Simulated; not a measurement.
**BH (triplet): correlated methods under varied settings at distance B1–H2 = 1.194 Å**

Aim: run BH (triplet) at one geometry under a spread of methods and options, and see what each costs and gives.

Program: an electronic-structure code, Gaussian basis. Level of theory: the settings change from run to run. These are calculated values, not measurements.

17 further runs of the same task are left out: 10 that didn't finish, 7 set aside as unsound or not needed.

### Step 1. What is computed

The geometry derives from a PBE0/def2-TZVP stationary point (not a proven minimum). One bond is set to the value named and the two fragments are kept rigid.

2 atoms, charge 0, spin multiplicity 3.

Atoms are counted from 1 here; the program's logs count them from 0.

Bond lengths: B1–H2 1.194 Å.

### Step 2. BCCD on UHF/6-31++G**

in.yaml reads:

```yaml
crystal:
  periodic: [false, false, false]
  atoms:
    - {symbol: B, position_ang: [0.000000, 0.000000, 0.000000]}
    - {symbol: H, position_ang: [0.000000, 0.000000, 1.194000]}
basis:
  gaussian: {orbitals: "6-31++G**"}
magnetization: {spin_polarized: true, initial_magnetization: 2}
hamiltonian: {pseudopotentials: {relativity: scalar}}
correlation: {method: bccd, electrons: all}
```

Run with:

```sh
> dft run in.yaml --threads 1 --pin off --events-out ev --progress --plain --max-ram 2393MiB
```

The log of the run:

```text
Functional definition: HF
  name "HF"
  cite "Fock, Z. Phys. 61, 126 (1930) doi:10.1007/BF01340294"
  parent pbe
  exchange = exact_x
  correlation = 0
222 factors; integrals over basis functions are off by at most 1.6e-3 eV
mean field evaluation 1: about -682.4758 eV, gradient 7.1e0 eV
mean field evaluation 2: about -682.4780 eV, gradient 7.1e0 eV
mean field evaluation 4: about -683.4274 eV, gradient 1.2e0 eV
mean field evaluation 8: about -683.4695 eV, gradient 5.1e-4 eV
mean field evaluation 16: about -683.4651 eV, gradient 1.4e-1 eV
mean field evaluation 32: about -683.4695 eV, gradient 4.1e-5 eV
mean field evaluation 64: about -683.4695 eV, gradient 3.7e-2 eV
mean field -683.46953927 eV, -25.1170422960 hartree, gradient 3.1e-6 eV, S^2 2.001484; 3 other end points of the search recorded, 0 dependent functions left out
reference -683.46953927 eV, -25.1170422960 hartree; 4, 2 occupied and 21, 23 virtual orbitals, 222 factors
second order -1.21765241 eV of doubles, -0.00000000 eV of singles
cycle   1  -1.45860613 eV  change   -2.4e-1 eV  update   3.6e-2
cycle   2  -1.55637879 eV  change   -9.8e-2 eV  update   1.7e-2
cycle   3  -1.56517750 eV  change   -8.8e-3 eV  update   7.4e-3
cycle   4  -1.56615675 eV  change   -9.8e-4 eV  update   2.0e-3
cycle   5  -1.56556336 eV  change    5.9e-4 eV  update   5.1e-4
cycle   6  -1.56574747 eV  change   -1.8e-4 eV  update   1.7e-4
cycle   7  -1.56571313 eV  change    3.4e-5 eV  update   5.1e-5
cycle   8  -1.56570299 eV  change    1.0e-5 eV  update   1.9e-5
cycle   9  -1.56571070 eV  change   -7.7e-6 eV  update   6.4e-6
cycle  10  -1.56570989 eV  change    8.0e-7 eV  update   1.7e-6
Total energy: -685.03524917 eV, -25.1745810733 hartree
Relativity: scalar
```

It took 0.54 s on 1 thread of Arm Neoverse N1, shared host.

From the report: ⟨S²⟩ of the determinant 2.001 (pure triplet: 2.00); correlation -1.5657 eV; largest double amplitude 0.04.

### Step 3. BCCD on UHF/6-31G*

in.yaml reads:

```yaml
crystal:
  periodic: [false, false, false]
  atoms:
    - {symbol: B, position_ang: [0.000000, 0.000000, 0.000000]}
    - {symbol: H, position_ang: [0.000000, 0.000000, 1.194000]}
basis:
  gaussian: {orbitals: "6-31G*"}
magnetization: {spin_polarized: true, initial_magnetization: 2}
correlation: {method: bccd, electrons: valence, diis_vectors: 1}
scf: {lower_state_search: off}
```

Same command.

The log of the run:

```text
Functional definition: HF
  name "HF"
  cite "Fock, Z. Phys. 61, 126 (1930) doi:10.1007/BF01340294"
  parent pbe
  exchange = exact_x
  correlation = 0
these checks for a lower state are left out or cut short: stability, starts, cluster_reference, orbital_swaps, neighbouring_geometries, increment
171 factors; integrals over basis functions are off by at most 7.1e-4 eV
mean field evaluation 1: about -682.2659 eV, gradient 7.1e0 eV
mean field evaluation 2: about -682.2670 eV, gradient 7.1e0 eV
mean field evaluation 4: about -683.1467 eV, gradient 1.2e0 eV
mean field evaluation 8: about -683.1935 eV, gradient 5.2e-4 eV
mean field -683.19349121 eV, -25.1068977167 hartree, gradient 2.2e-6 eV, S^2 2.001304; 0 other end points of the search recorded, 0 dependent functions left out
1 core orbitals not correlated: weight in the atoms' cores, before any rotation towards them, 1.000 or more for the frozen orbitals, at most 0.000 for the correlated occupied ones
reference -683.19349121 eV, -25.1068977167 hartree; 3, 1 occupied and 13, 15 virtual orbitals, 171 factors
second order -0.93175580 eV of doubles, -0.00000000 eV of singles
cycle   1  -1.15496454 eV  change   -2.2e-1 eV  update   3.7e-2
cycle   2  -1.25644412 eV  change   -1.0e-1 eV  update   1.8e-2
cycle   3  -1.26930842 eV  change   -1.3e-2 eV  update   7.9e-3
cycle   4  -1.27095800 eV  change   -1.6e-3 eV  update   3.8e-3
cycle   5  -1.26904495 eV  change    1.9e-3 eV  update   1.1e-3
cycle   6  -1.26794931 eV  change    1.1e-3 eV  update   5.3e-4
cycle   7  -1.26768758 eV  change    2.6e-4 eV  update   2.4e-4
cycle   8  -1.26751097 eV  change    1.8e-4 eV  update   1.4e-4
cycle   9  -1.26746178 eV  change    4.9e-5 eV  update   7.5e-5
cycle  10  -1.26743049 eV  change    3.1e-5 eV  update   4.5e-5
cycle  11  -1.26742726 eV  change    3.2e-6 eV  update   2.2e-5
cycle  12  -1.26742906 eV  change   -1.8e-6 eV  update   1.2e-5
cycle  13  -1.26743180 eV  change   -2.7e-6 eV  update   6.1e-6
cycle  14  -1.26743439 eV  change   -2.6e-6 eV  update   3.6e-6
cycle  15  -1.26743555 eV  change   -1.2e-6 eV  update   1.9e-6
Total energy: -684.46092675 eV, -25.1534751139 hartree
Checks for a lower state left out: stability, starts, cluster_reference, orbital_swaps, neighbouring_geometries, increment
```

Wall time 0.3 s (1 thread of Arm Neoverse N1, shared host).

From the report: ⟨S²⟩ of the determinant 2.001 (pure triplet: 2.00); correlation -1.2674 eV; largest double amplitude 0.06.

### Step 4. CISDT/aug-cc-pVDZ

in.yaml reads:

```yaml
crystal:
  periodic: [false, false, false]
  atoms:
    - {symbol: B, position_ang: [0.000000, 0.000000, 0.000000]}
    - {symbol: H, position_ang: [0.000000, 0.000000, 1.194000]}
basis:
  gaussian: {orbitals: aug-cc-pVDZ}
magnetization: {spin_polarized: false, initial_magnetization: 2}
hamiltonian: {pseudopotentials: {relativity: scalar}}
correlation: {active_space: {ras: {orbitals: [1, 2, 28], electrons: 4, max_holes: 3, max_particles: 3}, fixed_orbitals: true}}
output: {forces: true}
```

The command is unchanged.

The log of the run:

```text
Functional definition: HF
  name "HF"
  cite "Fock, Z. Phys. 61, 126 (1930) doi:10.1007/BF01340294"
  parent pbe
  exchange = exact_x
  correlation = 0
315 factors; integrals over basis functions are off by at most 3.4e-4 eV
mean field evaluation 1: about -682.1033 eV, gradient 7.3e0 eV
mean field evaluation 2: about -682.1034 eV, gradient 7.3e0 eV
mean field evaluation 4: about -683.4342 eV, gradient 1.4e0 eV
mean field evaluation 8: about -683.4844 eV, gradient 1.3e-3 eV
mean field evaluation 16: about -683.4844 eV, gradient 1.7e-2 eV
mean field evaluation 32: about -683.4278 eV, gradient 2.8e0 eV
mean field -683.48439279 eV, -25.1175881527 hartree, gradient 2.0e-6 eV, S^2 2.000000; 3 other end points of the search recorded, 0 dependent functions left out
reference -683.48439279 eV, -25.1175881527 hartree; 4, 2 occupied and 28, 30 virtual orbitals, 315 factors
state -685.08059705 eV, -25.1762475772 hartree
the calculation of the forces begins
Total energy: -685.08059705 eV, -25.1762475772 hartree
Relativity: scalar
Atom 0 at     0.000000     0.000000     0.000000 Å, force     0.000000     0.000000    -0.386626 eV/Å
Atom 1 at     0.000000     0.000000     1.194000 Å, force    -0.000000    -0.000000     0.386626 eV/Å
Dipole moment:     0.000000     0.000000     0.045216 e Å
```

Wall time 1.7 s (1 thread of Arm Neoverse N1, shared host).

From the report: 18,858 determinants.

### Step 5. MRCISD+Q(relaxed)(2,8)/def2-SVPD

in.yaml reads:

```yaml
crystal:
  periodic: [false, false, false]
  atoms:
    - {symbol: B, position_ang: [0.000000, 0.000000, 0.000000]}
    - {symbol: H, position_ang: [0.000000, 0.000000, 1.194000]}
basis:
  gaussian: {orbitals: def2-SVPD}
magnetization: {spin_polarized: false, initial_magnetization: 2}
correlation: {method: fic_mrcisd_q_relaxed, electrons: outside_noble_gas, active_space: {window: {electrons: 2, orbitals: 8}, states: [{multiplicity: 3, weights: [1, 1, 1, 1]}], root: 2}}
```

The command is unchanged.

The log of the run:

```text
Functional definition: HF
  name "HF"
  cite "Fock, Z. Phys. 61, 126 (1930) doi:10.1007/BF01340294"
  parent pbe
  exchange = exact_x
  correlation = 0
456 factors; integrals over basis functions are off by at most 2.5e-7 eV
mean field evaluation 1: about -681.4872 eV, gradient 7.5e0 eV
mean field evaluation 2: about -681.4879 eV, gradient 7.5e0 eV
mean field evaluation 4: about -682.6671 eV, gradient 1.1e0 eV
mean field evaluation 8: about -682.6939 eV, gradient 3.2e-4 eV
mean field evaluation 16: about -682.6939 eV, gradient 3.9e-4 eV
mean field -682.69390143 eV, -25.0885381309 hartree, gradient 1.8e-6 eV, S^2 2.000000; 2 other end points of the search recorded, 0 dependent functions left out
reference -682.69390143 eV, -25.0885381309 hartree; 4, 2 occupied and 24, 26 virtual orbitals, 456 factors
state -682.71463332 eV, -25.0893000141 hartree
state -682.71463332 eV, -25.0893000140 hartree
state -678.56133961 eV, -24.9366692852 hartree
state -677.24536127 eV, -24.8883079734 hartree
contracted CI cycle   1: correlation 0.00000000 eV, 0.0000000000 hartree, residual 9.14e0 eV
contracted CI cycle   2: correlation -1.45663921 eV, -0.0535305038 hartree, residual 1.73e0 eV
contracted CI cycle   3: correlation -1.51916639 eV, -0.0558283350 hartree, residual 5.30e-1 eV
contracted CI cycle   4: correlation -1.52568857 eV, -0.0560680208 hartree, residual 1.65e-1 eV
contracted CI cycle   5: correlation -1.52629630 eV, -0.0560903545 hartree, residual 4.97e-2 eV
contracted CI cycle   6: correlation -1.52635535 eV, -0.0560925245 hartree, residual 1.63e-2 eV
contracted CI cycle   7: correlation -1.52636341 eV, -0.0560928208 hartree, residual 6.20e-3 eV
contracted CI cycle   8: correlation -1.52636444 eV, -0.0560928586 hartree, residual 2.25e-3 eV
contracted CI cycle   9: correlation -1.52636456 eV, -0.0560928631 hartree, residual 7.76e-4 eV
contracted CI cycle   1: correlation 0.00000000 eV, 0.0000000000 hartree, residual 9.14e0 eV
contracted CI cycle   2: correlation -1.45663922 eV, -0.0535305038 hartree, residual 1.73e0 eV
contracted CI cycle   3: correlation -1.51916639 eV, -0.0558283351 hartree, residual 5.30e-1 eV
contracted CI cycle   4: correlation -1.52568857 eV, -0.0560680208 hartree, residual 1.65e-1 eV
contracted CI cycle   5: correlation -1.52629630 eV, -0.0560903546 hartree, residual 4.97e-2 eV
contracted CI cycle   6: correlation -1.52635535 eV, -0.0560925246 hartree, residual 1.63e-2 eV
contracted CI cycle   7: correlation -1.52636341 eV, -0.0560928208 hartree, residual 6.20e-3 eV
contracted CI cycle   8: correlation -1.52636444 eV, -0.0560928586 hartree, residual 2.25e-3 eV
contracted CI cycle   9: correlation -1.52636456 eV, -0.0560928631 hartree, residual 7.76e-4 eV
state -682.71463332 eV, -25.0893000141 hartree; corrected -684.29777140 eV, -25.1474792653 hartree
state -682.71463332 eV, -25.0893000140 hartree; corrected -684.29777140 eV, -25.1474792653 hartree
contracted CI cycle   1: correlation 0.00000000 eV, 0.0000000000 hartree, residual 9.67e0 eV
contracted CI cycle   2: correlation -2.03789848 eV, -0.0748913880 hartree, residual 2.43e0 eV
contracted CI cycle   3: correlation -2.22709976 eV, -0.0818444065 hartree, residual 1.02e0 eV
contracted CI cycle   4: correlation -2.25593265 eV, -0.0829039959 hartree, residual 3.21e-1 eV
contracted CI cycle   5: correlation -2.25839957 eV, -0.0829946534 hartree, residual 9.24e-2 eV
contracted CI cycle   6: correlation -2.25863495 eV, -0.0830033035 hartree, residual 3.30e-2 eV
contracted CI cycle   7: correlation -2.25867193 eV, -0.0830046624 hartree, residual 1.37e-2 eV
contracted CI cycle   8: correlation -2.25867822 eV, -0.0830048935 hartree, residual 5.06e-3 eV
contracted CI cycle   9: correlation -2.25867882 eV, -0.0830049156 hartree, residual 1.44e-3 eV
contracted CI cycle  10: correlation -2.25867886 eV, -0.0830049172 hartree, residual 3.76e-4 eV
state -678.56133961 eV, -24.9366692852 hartree; corrected -681.09208171 eV, -25.0296723420 hartree
contracted CI cycle   1: correlation 0.00000000 eV, 0.0000000000 hartree, residual 8.64e0 eV
contracted CI cycle   2: correlation -1.44067748 eV, -0.0529439210 hartree, residual 1.91e0 eV
contracted CI cycle   3: correlation -1.53525568 eV, -0.0564196055 hartree, residual 7.04e-1 eV
contracted CI cycle   4: correlation -1.55122177 eV, -0.0570063486 hartree, residual 3.27e-1 eV
contracted CI cycle   5: correlation -1.55548604 eV, -0.0571630575 hartree, residual 1.94e-1 eV
contracted CI cycle   6: correlation -1.55684899 eV, -0.0572131451 hartree, residual 9.92e-2 eV
contracted CI cycle   7: correlation -1.55711634 eV, -0.0572229699 hartree, residual 4.04e-2 eV
contracted CI cycle   8: correlation -1.55716187 eV, -0.0572246434 hartree, residual 1.66e-2 eV
contracted CI cycle   9: correlation -1.55716926 eV, -0.0572249147 hartree, residual 5.83e-3 eV
contracted CI cycle  10: correlation -1.55717008 eV, -0.0572249451 hartree, residual 1.75e-3 eV
contracted CI cycle  11: correlation -1.55717017 eV, -0.0572249482 hartree, residual 6.77e-4 eV
state -677.24536127 eV, -24.8883079734 hartree; corrected -678.89082492 eV, -24.9487776472 hartree
Total energy: -681.09208171 eV, -25.0296723420 hartree
```

Wall time 6.5 s (1 thread of Arm Neoverse N1, shared host).


### Step 6. NEVPT4(SD)(4,5)/def2-mTZVP

in.yaml reads:

```yaml
crystal:
  periodic: [false, false, false]
  atoms:
    - {symbol: B, position_ang: [0.000000, 0.000000, 0.000000]}
    - {symbol: H, position_ang: [0.000000, 0.000000, 1.194000]}
basis:
  gaussian: {orbitals: def2-mTZVP}
magnetization: {spin_polarized: false, initial_magnetization: 2}
correlation: {method: fic_nevpt4_sd, electrons: valence, active_space: {window: {electrons: 4, orbitals: 5}}}
```

Same command.

The log of the run:

```text
Functional definition: HF
  name "HF"
  cite "Fock, Z. Phys. 61, 126 (1930) doi:10.1007/BF01340294"
  parent pbe
  exchange = exact_x
  correlation = 0
210 factors; integrals over basis functions are off by at most 1.1e-3 eV
mean field evaluation 1: about -682.0396 eV, gradient 7.7e0 eV
mean field evaluation 2: about -682.0405 eV, gradient 7.7e0 eV
mean field evaluation 4: about -683.3336 eV, gradient 1.3e0 eV
mean field evaluation 8: about -683.3643 eV, gradient 7.4e-4 eV
mean field evaluation 16: about -683.3643 eV, gradient 2.0e-3 eV
mean field -683.36433768 eV, -25.1131762087 hartree, gradient 7.8e-6 eV, S^2 2.000000; 2 other end points of the search recorded, 0 dependent functions left out
reference -683.36433768 eV, -25.1131762087 hartree; 4, 2 occupied and 18, 20 virtual orbitals, 210 factors
state -683.92987968 eV, -25.1339594938 hartree
state -683.92987968 eV, -25.1339594938 hartree; corrected -684.61722691 eV, -25.1592190389 hartree
state -683.92838957 eV, -25.1339047333 hartree
state -683.92838957 eV, -25.1339047333 hartree; corrected -684.65113651 eV, -25.1604651935 hartree
state -683.92838957 eV, -25.1339047333 hartree; corrected -684.65113651 eV, -25.1604651935 hartree
WARN: the results are in doubt because another end's mean lies 0.001 eV lower, and its corrected mean 0.034 eV higher
Total energy: -684.65113651 eV, -25.1604651935 hartree
In doubt: another end's mean lies 0.001 eV lower, and its corrected mean 0.034 eV higher
```

Wall time 1.1 s (1 thread of Arm Neoverse N1, shared host).

From the report: 24 determinants; active occupations 1.97, 1.00, 1.00, 0.02, 0.01. Mind the lines of doubt at the end of the log.

### Step 7. CISD/x2c-TZVPPall

in.yaml reads:

```yaml
crystal:
  periodic: [false, false, false]
  atoms:
    - {symbol: B, position_ang: [0.000000, 0.000000, 0.000000]}
    - {symbol: H, position_ang: [0.000000, 0.000000, 1.194000]}
basis:
  gaussian: {orbitals: x2c-TZVPPall}
magnetization: {spin_polarized: false, initial_magnetization: 2}
correlation: {active_space: {ras: {orbitals: [1, 2, 41], electrons: 4, max_holes: 2, max_particles: 2}, fixed_orbitals: true}}
accuracy: high
```

Same command.

The log of the run:

```text
Functional definition: HF
  name "HF"
  cite "Fock, Z. Phys. 61, 126 (1930) doi:10.1007/BF01340294"
  parent pbe
  exchange = exact_x
  correlation = 0
589 factors; integrals over basis functions are off by at most 3.5e-9 eV
mean field evaluation 1: about -682.2969 eV, gradient 7.6e0 eV
mean field evaluation 2: about -682.2972 eV, gradient 7.6e0 eV
mean field evaluation 4: about -683.5787 eV, gradient 1.3e0 eV
mean field evaluation 8: about -683.6184 eV, gradient 6.1e-4 eV
mean field evaluation 16: about -683.6184 eV, gradient 5.6e-2 eV
mean field -683.61839623 eV, -25.1225126881 hartree, gradient 1.6e-8 eV, S^2 2.000000; 2 other end points of the search recorded, 0 dependent functions left out
reference -683.61839623 eV, -25.1225126881 hartree; 4, 2 occupied and 41, 43 virtual orbitals, 589 factors
state -685.39552007 eV, -25.1878207847 hartree
Total energy: -685.39552007 eV, -25.1878207847 hartree
Relativity: scalar
```

It took 1.4 s on 1 thread of Arm Neoverse N1, shared host.

From the report: 5,724 determinants.

### Step 8. All runs side by side

 † marks a result that the program doubts.

```csv
level,correlated,functions,energy (eV),time
BCCD on UHF/6-31++G** (relativity set),all,25,-685.0352,0.54 s
BCCD on UHF/6-31G*,valence,17,-684.4609,0.3 s
CISDT/aug-cc-pVDZ (relativity set),valence,32,-685.0806,1.7 s
"MRCISD+Q(relaxed)(2,8)/def2-SVPD (excited root 2 of an average)",outside noble gas,28,-681.0921,6.5 s
"NEVPT4(SD)(4,5)/def2-mTZVP †",valence,22,-684.6511,1.1 s
CISD/x2c-TZVPPall,outside noble gas,45,-685.3955,1.4 s
```

### Step 9. Summary of results

| quantity | value |
| --- | --- |
| runs | 6 |
| quickest | BCCD on UHF/6-31G*, 0.3 s |
| slowest | MRCISD+Q(relaxed)(2,8)/def2-SVPD (excited root 2 of an average), 6.5 s |

**Reading.** Total energies in different bases, with other cores or another treatment of relativity can't be set against each other. MRCISD+Q(relaxed)(2,8)/def2-SVPD (excited root 2 of an average) took 22 times as long as BCCD on UHF/6-31G*; the jobs differ in more than the method.
